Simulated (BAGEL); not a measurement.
# triplet C3H2O: a chain of runs

We compute a series of 15 runs (ROHF/def2-SV(P), HF/def2-SVP, ROHF/def2-SVP, HF/def2-SVPD, ROHF/def2-SVPD, HF/def2-TZVP, ROHF/def2-TZVP, HF/def2-TZVPP, and more) of C3H2O. 

Program for the calculation: BAGEL 1.2.2.

**What is known from experiment.**

Millimetre and submillimetre rotational spectroscopy of the gas gives, for the main isotopolog in its ground vibrational state, A₀ = 32040.6859 ± 0.0005 MHz and B₀ = 7825.00076 ± 0.00005 MHz [1]. These constants, like those below, refer to Watson's S reduction, and the uncertainties are one standard deviation [1].

Millimetre spectra of samples with natural isotopic composition give B₀ = 7816.5529 ± 0.0002 MHz with ¹³C at the carbonyl carbon, 7709.4761 ± 0.0001 MHz with ¹³C at one of the CH carbons, and 7344.8771 ± 0.0003 MHz with ¹⁸O [1]. For deuterium-enriched samples, A₀, B₀ and C₀ are 28049.092 ± 0.003, 7510.3156 ± 0.0001 and 5916.1823 ± 0.0001 MHz for the singly deuterated species, and 24535.524 ± 0.001, 7254.9417 ± 0.0001 and 5591.7853 ± 0.0001 MHz for the doubly deuterated one [1].

All these constants are averaged over zero-point vibration. For the main isotopolog, the equilibrium geometry given below implies static A and B values roughly half a per cent above the measured ones, a shift that far exceeds the experimental uncertainties.

A structure fit to the rotational constants of six isotopologs, with vibrational corrections calculated by all-electron MP2, gives semi-empirical equilibrium bond lengths of 120.05 ± 0.12 pm for C=O, 142.87 ± 0.10 pm for C–C, 134.468 ± 0.004 pm for C=C and 107.85 ± 0.02 pm for C–H [1]. The ring angle at the carbonyl carbon is 56.14 ± 0.04°, and the angle between the C–C and C–H bonds at a CH carbon is 153.73 ± 0.03° [1].

This geometry can be compared directly with an optimised structure, but it is not purely experimental, and the standard deviations of the fit may not cover errors in the calculated corrections. The C=O and C–C lengths are the least certain of the four, probably because the carbonyl carbon lies near the centre of mass: ¹³C substitution there lowers B₀ by only 8.448 MHz.

The dipole moment, quoted from earlier work, is 4.39 D and lies along the a axis, which coincides with the CO bond [1].

Sources

[1] "Rotational spectroscopy of isotopic cyclopropenone, $c$-H$_2$C$_3$O, and determination of its equilibrium structure" (2021, arXiv:2102.03570)

This is context; the session makes no direct comparison.

### Step 1. The molecule

The species is C3H2O (6 atoms), meant as a triplet with charge 0. SMILES of the parent species: `O=c1cc1`. The coordinates come from a PBE0-D4/def2-TZVP relaxation. That shape belongs to the parent species and isn't relaxed for this state.

Bond lengths: O1–C2 1.196 Å, C2–C3 1.424 Å, C2–C4 1.424 Å, C3–C4 1.339 Å, C3–H5 1.083 Å, C4–H6 1.083 Å. Angles: O1–C2–C3 152.0°, O1–C2–C4 152.0°, C3–C2–C4 56.1°, C2–C3–C4 62.0°, C2–C4–C3 62.0°, C2–C3–H5 154.0°, C4–C3–H5 144.1°, C2–C4–H6 154.0°, C3–C4–H6 144.1°.

### Step 2. A single-point energy at ROHF/def2-SV(P) (density fitting with tzvpp-jkfit, property spin gap) (run 1)

The input, hf.json:

```json
{ "bagel" : [

{
  "title" : "molecule",
  "basis" : "def2-sv_p_.json",
  "df_basis" : "tzvpp-jkfit",
  "angstrom" : true,
  "geometry" : [
    { "atom" : "O", "xyz" : [      -0.019410,      -1.860760,       0.851810 ] },
    { "atom" : "C", "xyz" : [      -0.008060,      -0.772930,       0.353820 ] },
    { "atom" : "C", "xyz" : [       0.589100,       0.229390,      -0.462270 ] },
    { "atom" : "C", "xyz" : [      -0.581400,       0.509900,       0.123850 ] },
    { "atom" : "H", "xyz" : [       1.361720,       0.623210,      -1.110520 ] },
    { "atom" : "H", "xyz" : [      -1.341940,       1.271190,       0.243330 ] }
  ]
},

{
  "title" : "rohf",
  "nopen" : 2
},

{
  "title" : "print",
  "file" : "orbitals.molden",
  "orbitals" : true
}

]}
```

The basis set def2-SV(P) is read from a file made from the Basis Set Exchange's data (not shown).

Started as:

```bash
$ BAGEL_NUM_THREADS=1 BAGEL hf.json > hf.out
```

Log:

```text
* using 1 threads per process

  ===============================================================
  ===============================================================

  *** Geometry ***

  { "atom" : "O", "xyz" : [     -0.036680,     -3.516327,      1.609688 ] },
  { "atom" : "C", "xyz" : [     -0.015231,     -1.460626,      0.668623 ] },
  { "atom" : "C", "xyz" : [      1.113238,      0.433484,     -0.873564 ] },
  { "atom" : "C", "xyz" : [     -1.098687,      0.963571,      0.234043 ] },
  { "atom" : "H", "xyz" : [      2.573278,      1.177696,     -2.098579 ] },
  { "atom" : "H", "xyz" : [     -2.535899,      2.402201,      0.459827 ] },

  Number of auxiliary basis functions:      338

  Since a DF basis is specified, we compute 2- and 3-index integrals:
    o Being stored without compression. Storage requirement is 0.010 GB

  Number of basis functions:       60
  Number of electrons      :       28

    * METHOD: MOLECULE                             0.14

  *** Open-shell HF ***

  === Nuclear Repulsion ===
    96.0394629520

      * DIIS with orbital gradients will be used.

  === ROHF iteration (def2-sv_p_.json) ===
      0       -189.07925275          0.03926132           0.05
      1       -189.16869280          0.02733774           0.05
      2       -189.18622646          0.02180753           0.05
      3       -189.21876222          0.00350230           0.05
      4       -189.22131935          0.00229307           0.05
      5       -189.22365472          0.00204592           0.05
      6       -189.22703142          0.00151991           0.05
      7       -189.22914540          0.00069100           0.05
      8       -189.23080200          0.00032510           0.05
      9       -189.23097548          0.00016509           0.05
     10       -189.23078834          0.00022966           0.05
     11       -189.23120399          0.00002017           0.05
     12       -189.23107556          0.00001345           0.05
     13       -189.23107514          0.00000319           0.05
     14       -189.23107884          0.00000125           0.05
     15       -189.23108074          0.00000064           0.05
     16       -189.23108074          0.00000020           0.05
     17       -189.23108045          0.00000008           0.05
     18       -189.23108041          0.00000004           0.05
     19       -189.23108042          0.00000001           0.05
     20       -189.23108041          0.00000001           0.05
    * SCF iteration converged.

    * S^2 (ROHF) is 2.0000

    * Permanent dipole moment:
           (   -0.001605,    -0.152115,     0.069635) a.u.

    * METHOD: ROHF                                 1.12

    * METHOD: PRINT                                0.01

  ===============================================================
```

Run time: 1.4 s. Hardware: 1 thread of Arm Neoverse N1, shared host; peak memory 0.082 GiB.

### Step 3. The singlet: a single-point energy at HF/def2-SVP (density fitting with tzvpp-jkfit, property spin gap) (run 2)

The input, calc.json:

```json
{ "bagel" : [

{
  "title" : "molecule",
  "basis" : "svp",
  "df_basis" : "tzvpp-jkfit",
  "angstrom" : "true",
  "geometry" : [
    { "atom" : "O", "xyz" : [   -0.019410,   -1.860760,    0.851810 ] },
    { "atom" : "C", "xyz" : [   -0.008060,   -0.772930,    0.353820 ] },
    { "atom" : "C", "xyz" : [    0.589100,    0.229390,   -0.462270 ] },
    { "atom" : "C", "xyz" : [   -0.581400,    0.509900,    0.123850 ] },
    { "atom" : "H", "xyz" : [    1.361720,    0.623210,   -1.110520 ] },
    { "atom" : "H", "xyz" : [   -1.341940,    1.271190,    0.243330 ] }
  ]
},
{
  "title" : "hf"
},
{
  "title" : "print",
  "file" : "orbitals.molden",
  "orbitals" : "true"
}

]}
```

Started as:

```bash
$ BAGEL_NUM_THREADS=1 BAGEL calc.json > calc.out
```

Log:

```text
* using 1 threads per process

  ===============================================================
  ===============================================================

  *** Geometry ***

  { "atom" : "O", "xyz" : [     -0.036680,     -3.516327,      1.609688 ] },
  { "atom" : "C", "xyz" : [     -0.015231,     -1.460626,      0.668623 ] },
  { "atom" : "C", "xyz" : [      1.113238,      0.433484,     -0.873564 ] },
  { "atom" : "C", "xyz" : [     -1.098687,      0.963571,      0.234043 ] },
  { "atom" : "H", "xyz" : [      2.573278,      1.177696,     -2.098579 ] },
  { "atom" : "H", "xyz" : [     -2.535899,      2.402201,      0.459827 ] },

  Number of auxiliary basis functions:      338

  Since a DF basis is specified, we compute 2- and 3-index integrals:
    o Being stored without compression. Storage requirement is 0.012 GB

  Number of basis functions:       66
  Number of electrons      :       28

    * METHOD: MOLECULE                             0.15

  *** RHF ***

  === Nuclear Repulsion ===
    96.0394629520

      * DIIS with orbital gradients will be used.

  === RHF iteration (svp) ===
      0       -189.22809170          0.01975708           0.03
      1       -189.32351078          0.01417297           0.03
      2       -189.38501731          0.00255637           0.03
      3       -189.38726342          0.00072880           0.03
      4       -189.38749410          0.00017381           0.03
      5       -189.38753344          0.00007132           0.03
      6       -189.38753954          0.00002564           0.03
      7       -189.38754004          0.00000578           0.03
      8       -189.38754006          0.00000119           0.03
      9       -189.38754006          0.00000034           0.03
     10       -189.38754006          0.00000011           0.03
     11       -189.38754006          0.00000005           0.03
     12       -189.38754006          0.00000002           0.03
     13       -189.38754006          0.00000001           0.03
    * SCF iteration converged.

    * Permanent dipole moment:
           (   -0.017520,    -1.678281,     0.768276) a.u.

    * METHOD: HF                                   0.49

    * METHOD: PRINT                                0.02

  ===============================================================
```

Run time: 0.82 s. Hardware: 1 thread of Arm Neoverse N1, shared host; peak memory 0.082 GiB.

Runs 3 to 12 aren't shown in full; the table further down has their settings and results.

### Step 4. A single-point energy at ROHF/def2-QZVP (density fitting with qzvpp-jkfit, property spin gap) (run 13)

The input, input.json:

```json
{ "bagel": [

{
  "title": "molecule",
  "basis": "def2-qzvp.json",
  "df_basis": "qzvpp-jkfit",
  "angstrom": true,
  "geometry": [
    { "atom": "O", "xyz": [      -0.019410,      -1.860760,       0.851810 ] },
    { "atom": "C", "xyz": [      -0.008060,      -0.772930,       0.353820 ] },
    { "atom": "C", "xyz": [       0.589100,       0.229390,      -0.462270 ] },
    { "atom": "C", "xyz": [      -0.581400,       0.509900,       0.123850 ] },
    { "atom": "H", "xyz": [       1.361720,       0.623210,      -1.110520 ] },
    { "atom": "H", "xyz": [      -1.341940,       1.271190,       0.243330 ] }
  ]
},

{
  "title": "rohf",
  "nopen": 2
},

{
  "title": "print",
  "file": "orbitals.molden",
  "orbitals": true
}

]}
```

The basis set def2-QZVP is read from a file made from the Basis Set Exchange's data (not shown).

Started as:

```bash
$ BAGEL_NUM_THREADS=1 BAGEL input.json > input.out
```

Log:

```text
* using 1 threads per process

  ===============================================================
  ===============================================================

  *** Geometry ***

  { "atom" : "O", "xyz" : [     -0.036680,     -3.516327,      1.609688 ] },
  { "atom" : "C", "xyz" : [     -0.015231,     -1.460626,      0.668623 ] },
  { "atom" : "C", "xyz" : [      1.113238,      0.433484,     -0.873564 ] },
  { "atom" : "C", "xyz" : [     -1.098687,      0.963571,      0.234043 ] },
  { "atom" : "H", "xyz" : [      2.573278,      1.177696,     -2.098579 ] },
  { "atom" : "H", "xyz" : [     -2.535899,      2.402201,      0.459827 ] },

  Number of auxiliary basis functions:      338

  Since a DF basis is specified, we compute 2- and 3-index integrals:
    o Being stored without compression. Storage requirement is 0.224 GB

  Number of basis functions:      288
  Number of electrons      :       28

    * METHOD: MOLECULE                             0.90

  *** Open-shell HF ***

  === Nuclear Repulsion ===
    96.0394629520

      * DIIS with orbital gradients will be used.

  === ROHF iteration (def2-qzvp.json) ===
      0       -189.24465091          0.02478157           0.54
      1       -189.39946754          0.01337492           0.65
      2       -189.42664710          0.00937922           0.64
      3       -189.45686671          0.00225256           0.64
      4       -189.45942075          0.00099261           0.64
      5       -189.46182498          0.00089387           0.65
      6       -189.46417015          0.00077144           0.65
      7       -189.46673736          0.00056810           0.65
      8       -189.46735189          0.00050343           0.64
      9       -189.46981783          0.00055249           0.64
     10       -189.46858349          0.00011447           0.64
     11       -189.46971199          0.00008737           0.64
     12       -189.46995676          0.00002025           0.65
     13       -189.46983151          0.00000679           0.65
     14       -189.46986305          0.00000218           0.65
     15       -189.46987124          0.00000133           0.65
     16       -189.46987382          0.00000041           0.65
     17       -189.46987210          0.00000012           0.65
     18       -189.46987208          0.00000006           0.65
     19       -189.46987210          0.00000002           0.65
     20       -189.46987205          0.00000001           0.65
    * SCF iteration converged.

    * S^2 (ROHF) is 2.0000

    * Permanent dipole moment:
           (   -0.001772,    -0.167961,     0.076889) a.u.

    * METHOD: ROHF                                14.15

    * METHOD: PRINT                                0.30

  ===============================================================
```

Wall time 16 s (1 thread of Arm Neoverse N1, shared host); peak memory 0.34 GiB.

Run 14 isn't shown in full; the table further down has it.

### Step 5. The energy at ROHF/def2-QZVPPD (density fitting with qzvpp-jkfit, property spin gap) (run 15)

The input, calc.json:

```json
{ "bagel" : [

{
  "title" : "molecule",
  "basis" : "def2-qzvppd.json",
  "df_basis" : "qzvpp-jkfit",
  "angstrom" : true,
  "geometry" : [
    { "atom" : "O", "xyz" : [      -0.019410,      -1.860760,       0.851810 ] },
    { "atom" : "C", "xyz" : [      -0.008060,      -0.772930,       0.353820 ] },
    { "atom" : "C", "xyz" : [       0.589100,       0.229390,      -0.462270 ] },
    { "atom" : "C", "xyz" : [      -0.581400,       0.509900,       0.123850 ] },
    { "atom" : "H", "xyz" : [       1.361720,       0.623210,      -1.110520 ] },
    { "atom" : "H", "xyz" : [      -1.341940,       1.271190,       0.243330 ] }
  ]
},

{
  "title" : "rohf",
  "nopen" : 2
},

{
  "title" : "print",
  "file" : "orbitals.molden",
  "orbitals" : true
}

]}
```

The basis set def2-QZVPPD is read from a file made from the Basis Set Exchange's data (not shown).

Started as:

```bash
$ BAGEL_NUM_THREADS=1 BAGEL calc.json > calc.out
```

Log:

```text
* using 1 threads per process

  ===============================================================
  ===============================================================

  *** Geometry ***

  { "atom" : "O", "xyz" : [     -0.036680,     -3.516327,      1.609688 ] },
  { "atom" : "C", "xyz" : [     -0.015231,     -1.460626,      0.668623 ] },
  { "atom" : "C", "xyz" : [      1.113238,      0.433484,     -0.873564 ] },
  { "atom" : "C", "xyz" : [     -1.098687,      0.963571,      0.234043 ] },
  { "atom" : "H", "xyz" : [      2.573278,      1.177696,     -2.098579 ] },
  { "atom" : "H", "xyz" : [     -2.535899,      2.402201,      0.459827 ] },

  Number of auxiliary basis functions:      338

  Since a DF basis is specified, we compute 2- and 3-index integrals:
    o Being stored without compression. Storage requirement is 0.279 GB

  Number of basis functions:      321
  Number of electrons      :       28

    * METHOD: MOLECULE                             1.06

  *** Open-shell HF ***

  === Nuclear Repulsion ===
    96.0394629520

      * DIIS with orbital gradients will be used.

  === ROHF iteration (def2-qzvppd.json) ===
      0       -189.17955982          0.02865350           0.66
      1       -189.40320649          0.01357151           0.81
      2       -189.44155154          0.00656096           0.81
      3       -189.45730649          0.00231815           0.80
      4       -189.45984284          0.00093080           0.80
      5       -189.46222755          0.00085205           0.80
      6       -189.46467048          0.00072476           0.81
      7       -189.46708715          0.00053256           0.80
      8       -189.46769024          0.00045514           0.80
      9       -189.46981353          0.00057557           0.80
     10       -189.46861347          0.00011220           0.80
     11       -189.46985217          0.00009506           0.81
     12       -189.47011608          0.00002160           0.81
     13       -189.46996767          0.00000576           0.81
     14       -189.47000935          0.00000220           0.81
     15       -189.47001623          0.00000124           0.81
     16       -189.47001798          0.00000039           0.81
     17       -189.47001610          0.00000014           0.81
     18       -189.47001643          0.00000006           0.81
     19       -189.47001628          0.00000002           0.81
     20       -189.47001626          0.00000001           0.81
     21       -189.47001625          0.00000000           0.81
    * SCF iteration converged.

    * S^2 (ROHF) is 2.0000

    * Permanent dipole moment:
           (   -0.001812,    -0.171745,     0.078621) a.u.

    * METHOD: ROHF                                18.40

    * METHOD: PRINT                                0.42

  ===============================================================
```

It took 20 s on 1 thread of Arm Neoverse N1, shared host; peak memory 0.4 GiB.

### Step 6. Overview of the runs

| run | level | integral approximation | partner | energy (Eh) | dipole moment (D) | ⟨S²⟩ | wall time |
| --- | --- | --- | --- | --- | --- | --- | --- |
| 1 | ROHF/def2-SV(P) (density fitting with tzvpp-jkfit, property spin gap) | tzvpp-jkfit | triplet | -189.231080 | 0.43 | 2.000 | 1.4 s |
| 2 | HF/def2-SVP (density fitting with tzvpp-jkfit, property spin gap) | tzvpp-jkfit | base | -189.387540 | 4.69 | – | 0.82 s |
| 3 | ROHF/def2-SVP (density fitting with tzvpp-jkfit, property spin gap) | tzvpp-jkfit | triplet | -189.238451 | 0.44 | 2.000 | 1.6 s |
| 4 | HF/def2-SVPD (density fitting with tzvpp-jkfit, property spin gap) | tzvpp-jkfit | base | -189.398385 | 4.99 | – | 1.2 s |
| 5 | ROHF/def2-SVPD (density fitting with tzvpp-jkfit, property spin gap) | tzvpp-jkfit | triplet | -189.247978 | 0.51 | 2.000 | 2.7 s |
| 6 | HF/def2-TZVP (density fitting with tzvpp-jkfit, property spin gap) | tzvpp-jkfit | base | -189.609866 | 4.87 | – | 1.8 s |
| 7 | ROHF/def2-TZVP (density fitting with tzvpp-jkfit, property spin gap) | tzvpp-jkfit | triplet | -189.460622 | 0.48 | 2.000 | 4.5 s |
| 8 | HF/def2-TZVPP (density fitting with tzvpp-jkfit, property spin gap) | tzvpp-jkfit | base | -189.610458 | 4.87 | – | 2.1 s |
| 9 | ROHF/def2-TZVPP (density fitting with tzvpp-jkfit, property spin gap) | tzvpp-jkfit | triplet | -189.461376 | 0.47 | 2.000 | 5.4 s |
| 10 | HF/def2-TZVPPD (density fitting with tzvpp-jkfit, property spin gap) | tzvpp-jkfit | base | -189.611190 | 4.94 | – | 2.7 s |
| 11 | ROHF/def2-TZVPPD (density fitting with tzvpp-jkfit, property spin gap) | tzvpp-jkfit | triplet | -189.462214 | 0.49 | 2.000 | 6.9 s |
| 12 | HF/def2-QZVP (density fitting with qzvpp-jkfit, property spin gap) | qzvpp-jkfit | base | -189.618591 | 4.92 | – | 6 s |
| 13 | ROHF/def2-QZVP (density fitting with qzvpp-jkfit, property spin gap) | qzvpp-jkfit | triplet | -189.469872 | 0.47 | 2.000 | 16 s |
| 14 | HF/def2-QZVPPD (density fitting with qzvpp-jkfit, property spin gap) | qzvpp-jkfit | base | -189.618696 | 4.93 | – | 7.2 s |
| 15 | ROHF/def2-QZVPPD (density fitting with qzvpp-jkfit, property spin gap) | qzvpp-jkfit | triplet | -189.470016 | 0.48 | 2.000 | 20 s |

### Step 7. Results

```
                                                        quantity          value
                          run 15, ROHF/def2-QZVPPD: total energy  -189.47002 Eh
                         run 15, ROHF/def2-QZVPPD: dipole moment         0.48 D
                                  run 15, ROHF/def2-QZVPPD: ⟨S²⟩          2.000
   vertical energy of the triplet above the singlet, HF/def2-SVP       4.057 eV
  vertical energy of the triplet above the singlet, HF/def2-SVPD       4.093 eV
  vertical energy of the triplet above the singlet, HF/def2-TZVP       4.061 eV
 vertical energy of the triplet above the singlet, HF/def2-TZVPP       4.057 eV
vertical energy of the triplet above the singlet, HF/def2-TZVPPD       4.054 eV
  vertical energy of the triplet above the singlet, HF/def2-QZVP       4.047 eV
vertical energy of the triplet above the singlet, HF/def2-QZVPPD       4.046 eV
```

**Reading.** At HF/def2-SVP: at this shape the triplet lies 4.06 eV (391 kJ/mol) above the singlet. At HF/def2-SVPD: at this shape the triplet lies 4.09 eV (395 kJ/mol) above the singlet. At HF/def2-TZVP: at this shape the triplet lies 4.06 eV (94 kcal/mol) above the singlet. At HF/def2-TZVPP: at this shape the triplet lies 4.06 eV (94 kcal/mol) above the singlet. At HF/def2-TZVPPD: at this shape the triplet lies 4.05 eV (391 kJ/mol) above the singlet. At HF/def2-QZVP: at this shape the triplet lies 4.05 eV (93 kcal/mol) above the singlet. Over runs 1, 3, 5, 7, 9, 11, 13, 15 the dipole moment (its size) runs from 0.43 D (ROHF/def2-SV(P)) to 0.51 D (ROHF/def2-SVPD). All runs together took 81 s, the longest 20 s.
